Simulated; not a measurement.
# AlPH (quartet): one geometry, many settings at scale of all distances = 1.000

Aim: run AlPH (quartet) at one geometry under a spread of methods and options, and see what each costs and gives.

Program: an electronic-structure code, Gaussian basis. Level of theory: the settings change from run to run. These are calculated values, not measurements.

16 further runs of the same task are left out: 11 that didn't finish, 5 set aside as unsound or not needed.

## (1) What is computed

The geometry derives from a PBE0/def2-TZVP stationary point (not a proven minimum). All distances are scaled together.

3 atoms, charge 0, spin multiplicity 4.

Atoms are counted from 1 here; the program's logs count them from 0.

Bond lengths: Al1–P2 2.386 Å, Al1–H3 1.614 Å. Angles: P2–Al1–H3 114.3°.

## (2) CCSD(T) on UHF/STO-3G

Contents of in.yaml:

```yaml
crystal:
  periodic: [false, false, false]
  atoms:
    - {symbol: Al, position_ang: [0.000000, -0.107696, 1.237712]}
    - {symbol: P, position_ang: [0.000000, 0.051009, -1.143237]}
    - {symbol: H, position_ang: [0.000000, 1.315423, 1.999097]}
basis:
  gaussian: {orbitals: STO-3G}
magnetization: {spin_polarized: true, initial_magnetization: 3}
correlation: {method: ccsd_t, electrons: all}
output: {forces: true}
```

The run is started by

```bash
dft run in.yaml --threads 1 --pin off --events-out ev --progress --plain --max-ram 2393MiB
```

Standard output:

```text
Functional definition: HF
  name "HF"
  cite "Fock, Z. Phys. 61, 126 (1930) doi:10.1007/BF01340294"
  parent pbe
  exchange = exact_x
  correlation = 0
199 factors; integrals over basis functions are off by at most 1.2e-5 eV
mean field evaluation 1: about -15683.5235 eV, gradient 8.3e0 eV
mean field evaluation 2: about -15683.5336 eV, gradient 8.3e0 eV
mean field evaluation 4: about -15684.6041 eV, gradient 1.3e0 eV
mean field evaluation 8: about -15684.6598 eV, gradient 9.5e-3 eV
mean field evaluation 16: about -15684.6486 eV, gradient 4.2e-1 eV
mean field evaluation 32: about -15681.3526 eV, gradient 3.5e-2 eV
mean field evaluation 64: about -15681.3460 eV, gradient 2.4e-2 eV
mean field -15684.65983696 eV, -576.4006175638 hartree, gradient 1.9e-6 eV, S^2 3.791703; 1 other end points of the search recorded, 0 dependent functions left out
determinant -15684.65983696 eV, -576.4006175638 hartree, with singles and doubles -15686.00611291 eV, -576.4500922926 hartree
determinant -15681.35094488 eV, -576.2790180227 hartree, with singles and doubles -15682.87943631 eV, -576.3351890468 hartree
reference -15684.65983696 eV, -576.4006175638 hartree; 16, 13 occupied and 3, 6 virtual orbitals, 199 factors
second order -0.91477850 eV of doubles, -0.00000000 eV of singles
cycle   1  -1.34606789 eV  change    2.1e-4 eV  update   5.1e-4
cycle   2  -1.34595943 eV  change    1.1e-4 eV  update   3.5e-4
cycle   3  -1.34599196 eV  change   -3.3e-5 eV  update   1.3e-4
cycle   4  -1.34606840 eV  change   -7.6e-5 eV  update   6.8e-5
cycle   5  -1.34611000 eV  change   -4.2e-5 eV  update   2.0e-5
cycle   6  -1.34611726 eV  change   -7.3e-6 eV  update   8.8e-6
cycle   7  -1.34611258 eV  change    4.7e-6 eV  update   3.6e-6
cycle   8  -1.34610699 eV  change    5.6e-6 eV  update   1.2e-6
perturbative correction -0.02638966 eV, -0.0009698020 hartree
the calculation of the forces begins
Total energy: -15686.03233360 eV, -576.4510558853 hartree
Atom 0 at     0.000000    -0.107696     1.237712 Å, force    -0.000000     0.871969    -0.204080 eV/Å
Atom 1 at     0.000000     0.051009    -1.143237 Å, force    -0.000000     0.067364     0.922178 eV/Å
Atom 2 at     0.000000     1.315423     1.999097 Å, force     0.000000    -0.939333    -0.718098 eV/Å
Dipole moment:     0.000000    -0.306009     0.139773 e Å
```

Run time: 1.8 s. Hardware: 1 thread of Intel Xeon Platinum 8259CL at 2.50GHz, shared host.

From the report: ⟨S²⟩ of the determinant 3.792 (pure quartet: 3.75); correlation -1.3725 eV; T1 0.009; largest double amplitude 0.06.

## (3) BCCD on ROHF/6-31G

Contents of in.yaml:

```yaml
crystal:
  periodic: [false, false, false]
  atoms:
    - {symbol: Al, position_ang: [0.000000, -0.107696, 1.237712]}
    - {symbol: P, position_ang: [0.000000, 0.051009, -1.143237]}
    - {symbol: H, position_ang: [0.000000, 1.315423, 1.999097]}
basis:
  gaussian: {orbitals: 6-31G, fitting: {mean_field: def2-universal-jkfit}}
magnetization: {spin_polarized: false, initial_magnetization: 3}
correlation: {method: bccd, electrons: outside_noble_gas, diis_vectors: 4}
scf: {omitted_lower_state_checks: [cluster_reference]}
```

Same command.

Standard output:

```text
Functional definition: HF
  name "HF"
  cite "Fock, Z. Phys. 61, 126 (1930) doi:10.1007/BF01340294"
  parent pbe
  exchange = exact_x
  correlation = 0
these checks for a lower state are left out or cut short: cluster_reference
274 factors; integrals over basis functions are off by at most 1.0e-1 eV
mean field evaluation 1: about -15866.7679 eV, gradient 6.2e0 eV
mean field evaluation 2: about -15867.3282 eV, gradient 2.4e0 eV
mean field evaluation 4: about -15867.4277 eV, gradient 3.3e-1 eV
mean field evaluation 8: about -15866.5341 eV, gradient 2.9e0 eV
mean field -15867.43197714 eV, -583.1173698282 hartree, gradient 1.1e-6 eV, S^2 3.750000; 2 other end points of the search recorded, 0 dependent functions left out
10 core orbitals not correlated: weight in the atoms' cores, before any rotation towards them, 1.000 or more for the frozen orbitals, at most 0.000 for the correlated occupied ones
reference -15867.43197714 eV, -583.1173698282 hartree; 6, 3 occupied and 12, 15 virtual orbitals, 274 factors
second order -1.30581860 eV of doubles, -0.03881207 eV of singles
cycle   1  -1.68238866 eV  change   -3.4e-1 eV  update   6.4e-2
cycle   2  -1.84710008 eV  change   -1.6e-1 eV  update   2.9e-2
cycle   3  -1.86767283 eV  change   -2.1e-2 eV  update   1.3e-2
cycle   4  -1.86407260 eV  change    3.6e-3 eV  update   6.2e-3
cycle   5  -1.86454172 eV  change   -4.7e-4 eV  update   3.4e-3
cycle   6  -1.86420558 eV  change    3.4e-4 eV  update   1.8e-3
cycle   7  -1.86456888 eV  change   -3.6e-4 eV  update   1.1e-3
cycle   8  -1.86451334 eV  change    5.6e-5 eV  update   4.5e-4
cycle   9  -1.86448955 eV  change    2.4e-5 eV  update   2.1e-4
cycle  10  -1.86438860 eV  change    1.0e-4 eV  update   1.1e-4
cycle  11  -1.86436447 eV  change    2.4e-5 eV  update   5.2e-5
cycle  12  -1.86436149 eV  change    3.0e-6 eV  update   2.8e-5
cycle  13  -1.86436722 eV  change   -5.7e-6 eV  update   1.3e-5
cycle  14  -1.86436732 eV  change   -9.7e-8 eV  update   8.3e-6
Total energy: -15869.29634446 eV, -583.1858840635 hartree
Checks for a lower state left out: cluster_reference
```

It took 0.54 s on 1 thread of Intel Xeon Platinum 8259CL at 2.50GHz, shared host.

From the report: correlation -1.8644 eV; largest double amplitude 0.04.

## (4) NEVPT2(3,5)/def2-mTZVP

Contents of in.yaml:

```yaml
crystal:
  periodic: [false, false, false]
  atoms:
    - {symbol: Al, position_ang: [0.000000, -0.107696, 1.237712]}
    - {symbol: P, position_ang: [0.000000, 0.051009, -1.143237]}
    - {symbol: H, position_ang: [0.000000, 1.315423, 1.999097]}
basis:
  gaussian: {orbitals: def2-mTZVP}
magnetization: {spin_polarized: false, initial_magnetization: 3}
correlation: {method: sc_nevpt2, electrons: valence, active_space: {window: {electrons: 3, orbitals: 5}, states: [{multiplicity: 4, weights: [1, 0.5, 1, 1]}]}}
output: {forces: true}
```

Launched as before.

Standard output:

```text
Functional definition: HF
  name "HF"
  cite "Fock, Z. Phys. 61, 126 (1930) doi:10.1007/BF01340294"
  parent pbe
  exchange = exact_x
  correlation = 0
718 factors; integrals over basis functions are off by at most 1.4e-7 eV
mean field evaluation 1: about -15868.2094 eV, gradient 7.3e0 eV
mean field evaluation 2: about -15868.2995 eV, gradient 7.6e0 eV
mean field evaluation 4: about -15869.0960 eV, gradient 1.0e0 eV
mean field evaluation 8: about -15869.1251 eV, gradient 1.5e-1 eV
mean field evaluation 16: about -15868.1617 eV, gradient 4.1e0 eV
mean field -15869.12657027 eV, -583.1796449772 hartree, gradient 3.0e-6 eV, S^2 3.750000; 2 other end points of the search recorded, 0 dependent functions left out
reference -15869.12657027 eV, -583.1796449772 hartree; 16, 13 occupied and 31, 34 virtual orbitals, 718 factors
state -15868.92450016 eV, -583.1722190374 hartree
state -15866.33724418 eV, -583.0771391341 hartree
state -15864.42440131 eV, -583.0068434551 hartree
state -15864.33693775 eV, -583.0036292286 hartree
state -15868.92450016 eV, -583.1722190374 hartree; corrected -15872.19704738 eV, -583.2924829297 hartree
state -15866.33724418 eV, -583.0771391341 hartree; corrected -15870.05418241 eV, -583.2137340946 hartree
state -15864.42440131 eV, -583.0068434551 hartree; corrected -15867.60891095 eV, -583.1238720259 hartree
state -15864.33693775 eV, -583.0036292286 hartree; corrected -15867.51486434 eV, -583.1204158767 hartree
the calculation of the forces begins
Total energy: -15869.24226111 eV, -583.1838965370 hartree
Atom 0 at     0.000000    -0.107696     1.237712 Å, force    -0.000000     0.015723     1.299645 eV/Å
Atom 1 at     0.000000     0.051009    -1.143237 Å, force     0.000000     0.122691    -1.148391 eV/Å
Atom 2 at     0.000000     1.315423     1.999097 Å, force    -0.000000    -0.138414    -0.151254 eV/Å
Dipole moment:     0.000000    -0.163594    -0.504825 e Å
```

Run time: 3.4 s. Hardware: 1 thread of Intel Xeon Platinum 8259CL at 2.50GHz, shared host.

From the report: 6 determinants; active occupations (of the averaged states) 0.83, 0.73, 0.71, 0.70, 0.03.

## (5) MRCISD+Q(3,5)/def2-SVP

Contents of in.yaml:

```yaml
crystal:
  periodic: [false, false, false]
  atoms:
    - {symbol: Al, position_ang: [0.000000, -0.107696, 1.237712]}
    - {symbol: P, position_ang: [0.000000, 0.051009, -1.143237]}
    - {symbol: H, position_ang: [0.000000, 1.315423, 1.999097]}
basis:
  gaussian: {orbitals: def2-SVP, point_charges: [{charge: -1.00, position_ang: [3.206, 0.818, -0.848]}]}
magnetization: {spin_polarized: false, initial_magnetization: 3}
correlation: {method: fic_mrcisd_q, electrons: outside_noble_gas, active_space: {window: {electrons: 3, orbitals: 5}}}
accuracy: high
```

Same command.

Standard output:

```text
Functional definition: HF
  name "HF"
  cite "Fock, Z. Phys. 61, 126 (1930) doi:10.1007/BF01340294"
  parent pbe
  exchange = exact_x
  correlation = 0
703 factors; integrals over basis functions are off by at most 3.9e-9 eV
mean field evaluation 1: about -15863.5318 eV, gradient 7.9e0 eV
mean field evaluation 2: about -15863.5350 eV, gradient 7.9e0 eV
mean field evaluation 4: about -15864.3228 eV, gradient 1.1e0 eV
mean field evaluation 8: about -15864.3590 eV, gradient 4.8e-3 eV
mean field -15864.35903043 eV, -583.0044411194 hartree, gradient 5.9e-8 eV, S^2 3.750000; 0 other end points of the search recorded, 0 dependent functions left out
reference -15864.35903043 eV, -583.0044411194 hartree; 16, 13 occupied and 25, 28 virtual orbitals, 703 factors
state -15864.46197928 eV, -583.0082244198 hartree
contracted CI cycle   1: correlation 0.00000000 eV, 0.0000000000 hartree, residual 1.35e1 eV
contracted CI cycle   2: correlation -3.68916500 eV, -0.1355743131 hartree, residual 2.06e0 eV
contracted CI cycle   3: correlation -3.79970652 eV, -0.1396366391 hartree, residual 5.55e-1 eV
contracted CI cycle   4: correlation -3.80926323 eV, -0.1399878417 hartree, residual 2.09e-1 eV
contracted CI cycle   5: correlation -3.81088716 eV, -0.1400475201 hartree, residual 8.59e-2 eV
contracted CI cycle   6: correlation -3.81111836 eV, -0.1400560165 hartree, residual 3.04e-2 eV
contracted CI cycle   7: correlation -3.81115273 eV, -0.1400572794 hartree, residual 1.32e-2 eV
contracted CI cycle   8: correlation -3.81115861 eV, -0.1400574955 hartree, residual 5.43e-3 eV
contracted CI cycle   9: correlation -3.81115961 eV, -0.1400575323 hartree, residual 2.05e-3 eV
contracted CI cycle  10: correlation -3.81115975 eV, -0.1400575375 hartree, residual 8.10e-4 eV
contracted CI cycle  11: correlation -3.81115977 eV, -0.1400575383 hartree, residual 2.92e-4 eV
contracted CI cycle  12: correlation -3.81115977 eV, -0.1400575384 hartree, residual 1.02e-4 eV
contracted CI cycle  13: correlation -3.81115977 eV, -0.1400575384 hartree, residual 3.64e-5 eV
contracted CI cycle  14: correlation -3.81115977 eV, -0.1400575384 hartree, residual 1.26e-5 eV
contracted CI cycle  15: correlation -3.81115977 eV, -0.1400575384 hartree, residual 4.63e-6 eV
contracted CI cycle  16: correlation -3.81115977 eV, -0.1400575384 hartree, residual 1.82e-6 eV
state -15864.46197928 eV, -583.0082244198 hartree; corrected -15868.64904653 eV, -583.1620963033 hartree
Total energy: -15868.64904653 eV, -583.1620963033 hartree
```

Run time: 3 s. Hardware: 1 thread of Intel Xeon Platinum 8259CL at 2.50GHz, shared host.

From the report: 10 determinants; active occupations 1.00, 1.00, 1.00, 0.00, 0.00.

## (6) MRCISD+Q(9,8)/6-31G

Contents of in.yaml:

```yaml
crystal:
  periodic: [false, false, false]
  atoms:
    - {symbol: Al, position_ang: [0.000000, -0.107696, 1.237712]}
    - {symbol: P, position_ang: [0.000000, 0.051009, -1.143237]}
    - {symbol: H, position_ang: [0.000000, 1.315423, 1.999097]}
basis:
  gaussian: {orbitals: 6-31G}
magnetization: {spin_polarized: false, initial_magnetization: 3}
correlation: {method: fic_mrcisd_q, electrons: outside_noble_gas, active_space: {window: {electrons: 9, orbitals: 8}}}
```

Launched as before.

Standard output:

```text
Functional definition: HF
  name "HF"
  cite "Fock, Z. Phys. 61, 126 (1930) doi:10.1007/BF01340294"
  parent pbe
  exchange = exact_x
  correlation = 0
310 factors; integrals over basis functions are off by at most 1.5e-4 eV
mean field evaluation 1: about -15866.7635 eV, gradient 6.2e0 eV
mean field evaluation 2: about -15866.7668 eV, gradient 6.2e0 eV
mean field evaluation 4: about -15867.4125 eV, gradient 7.6e-1 eV
mean field evaluation 8: about -15867.4321 eV, gradient 2.5e-3 eV
mean field evaluation 16: about -15867.3017 eV, gradient 1.4e0 eV
mean field -15867.43213776 eV, -583.1173757309 hartree, gradient 5.5e-6 eV, S^2 3.750000; 2 other end points of the search recorded, 0 dependent functions left out
reference -15867.43213776 eV, -583.1173757309 hartree; 16, 13 occupied and 12, 15 virtual orbitals, 310 factors
state -15868.27349418 eV, -583.1482950089 hartree
contracted CI cycle   1: correlation 0.00000000 eV, 0.0000000000 hartree, residual 5.87e0 eV
contracted CI cycle   2: correlation -0.96074632 eV, -0.0353067761 hartree, residual 1.38e0 eV
contracted CI cycle   3: correlation -1.02269812 eV, -0.0375834626 hartree, residual 4.31e-1 eV
contracted CI cycle   4: correlation -1.02856528 eV, -0.0377990770 hartree, residual 1.88e-1 eV
contracted CI cycle   5: correlation -1.02941662 eV, -0.0378303629 hartree, residual 6.75e-2 eV
contracted CI cycle   6: correlation -1.02955062 eV, -0.0378352875 hartree, residual 2.17e-2 eV
contracted CI cycle   7: correlation -1.02956563 eV, -0.0378358389 hartree, residual 8.76e-3 eV
contracted CI cycle   8: correlation -1.02956797 eV, -0.0378359249 hartree, residual 3.77e-3 eV
contracted CI cycle   9: correlation -1.02956837 eV, -0.0378359398 hartree, residual 1.51e-3 eV
contracted CI cycle  10: correlation -1.02956843 eV, -0.0378359420 hartree, residual 5.25e-4 eV
state -15868.27349418 eV, -583.1482950089 hartree; corrected -15869.34538243 eV, -583.1876861756 hartree
state -15868.07389675 eV, -583.1409599386 hartree
contracted CI cycle   1: correlation 0.00000000 eV, 0.0000000000 hartree, residual 6.79e0 eV
contracted CI cycle   2: correlation -1.15777875 eV, -0.0425475841 hartree, residual 1.50e0 eV
contracted CI cycle   3: correlation -1.22498817 eV, -0.0450174851 hartree, residual 4.08e-1 eV
contracted CI cycle   4: correlation -1.22975806 eV, -0.0451927752 hartree, residual 1.03e-1 eV
contracted CI cycle   5: correlation -1.23006719 eV, -0.0452041356 hartree, residual 2.45e-2 eV
contracted CI cycle   6: correlation -1.23008425 eV, -0.0452047626 hartree, residual 6.39e-3 eV
contracted CI cycle   7: correlation -1.23008544 eV, -0.0452048060 hartree, residual 1.67e-3 eV
contracted CI cycle   8: correlation -1.23008552 eV, -0.0452048091 hartree, residual 4.52e-4 eV
state -15868.07389675 eV, -583.1409599386 hartree; corrected -15869.35280008 eV, -583.1879587693 hartree
state -15868.07389675 eV, -583.1409599386 hartree; corrected -15869.35280008 eV, -583.1879587693 hartree
the orbitals are reached from a further start. From the first start the search ends at -15868.27347483 eV, -583.1482942979 hartree
WARN: the results are in doubt because another end's mean lies 0.200 eV lower, and its corrected mean 0.007 eV higher
Total energy: -15869.35280008 eV, -583.1879587693 hartree
In doubt: another end's mean lies 0.200 eV lower, and its corrected mean 0.007 eV higher
```

Wall time 7.5 s (1 thread of Intel Xeon Platinum 8259CL at 2.50GHz, shared host).

From the report: 792 determinants; active occupations 2.00, 1.99, 1.96, 1.00, 1.00, 1.00, 0.03, 0.02. The program marks this result as in doubt; its last lines say why.

## (7) All runs side by side

Where basis and cores are those of an earlier FCI/6-31G run (-15869.3586 eV), and the state is the same kind, the miss against it is given. † marks a result that the program doubts.

| level | correlated | functions | energy (eV) | from FCI (meV) | time |
| --- | --- | --- | --- | --- | --- |
| CCSD(T) on UHF/STO-3G | all | 19 | -15686.0323 |  | 1.8 s |
| BCCD on ROHF/6-31G | outside noble gas | 28 | -15869.2963 | 62.2 | 0.54 s |
| NEVPT2(3,5)/def2-mTZVP (mean of several states) | valence | 47 | -15869.2423 |  | 3.4 s |
| MRCISD+Q(3,5)/def2-SVP (beside a point charge) | outside noble gas | 41 | -15868.6490 |  | 3 s |
| MRCISD+Q(9,8)/6-31G † | outside noble gas | 28 | -15869.3528 | 5.8 | 7.5 s |

## (8) Outcome

```
quantity                         value
    runs                             5
quickest    BCCD on ROHF/6-31G, 0.54 s
 slowest  MRCISD+Q(9,8)/6-31G †, 7.5 s
```

Total energies in different bases, with other cores or another treatment of relativity can't be set against each other. MRCISD+Q(9,8)/6-31G † took 14 times as long as BCCD on ROHF/6-31G; the jobs differ in more than the method. Among the correlated runs with a miss given, it spans +6 to +62 meV.
